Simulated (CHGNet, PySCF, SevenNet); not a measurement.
**Ladder of methods for the equilibrium lattice constant a of grey tin (α-Sn)**

Reference value: 6.477 Å (measured, static lattice: zero-point anharmonic expansion removed; as tabulated in Mejia-Rodriguez and Trickey (2018), arXiv:1807.09216).

```json
[
 {"level (code)": "CHGNet-r²SCAN", "value (Å)": "6.590"},
 {"level (code)": "SevenNet-0", "value (Å)": "6.643"},
 {"level (code)": "SevenNet-l3i5", "value (Å)": "6.654"},
 {"level (code)": "Hartree–Fock (PySCF)", "value (Å)": "…"},
 {"level (code)": "MP2 (PySCF)", "value (Å)": "6.444 ± 0.02"}
]
```

Question: Complete the blanks.

Answer: 
- Hartree–Fock (PySCF), value (Å): 6.506 ± 0.02

Errors against the reference: CHGNet-r²SCAN +1.74 %, SevenNet-0 +2.56 %, SevenNet-l3i5 +2.73 %, Hartree–Fock +0.45 %, MP2 -0.51 %.

Once the reference is moved by up to 0.10 % (a margin picked here for doubts on the reference and the settings) and values within 0.10 % count as equal, the nearest can be Hartree–Fock (+0.45 %) or MP2 (-0.51 %). Among them SevenNet-l3i5 (+2.73 %) misses by most. Within 1 %: Hartree–Fock, MP2.

A ± on a computed value is a rough bar: the spread of its extrapolation, a floor set from checks against published values, or a statistical error.

Machine-learned potentials (CHGNet-r²SCAN, SevenNet-0, SevenNet-l3i5) are trained on DFT data: a solid inside that data is no test of them.

Differences are worked out from the printed values.
